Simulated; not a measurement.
Problem. Pd (fcc (Cu type), space group No. 225) is relaxed with PBE (plane waves, PAW). What lattice parameters of the conventional cell result?

Solution. a = 3.942 Å.

Measured, for comparison: a (Å) 3.876 [static lattice; 0 K; as given in Daniel Mejia-Rodriguez, S. B. Trickey, Physical review. B. (2018), arXiv:1807.09216] against 3.942. The calculation is for a static lattice.

Space group Fm-3m (fcc (Cu type)). The PBE relaxation kept the symmetry of its start. The run is not spin-polarised.

Potentials: the later of the program's two PAW sets.
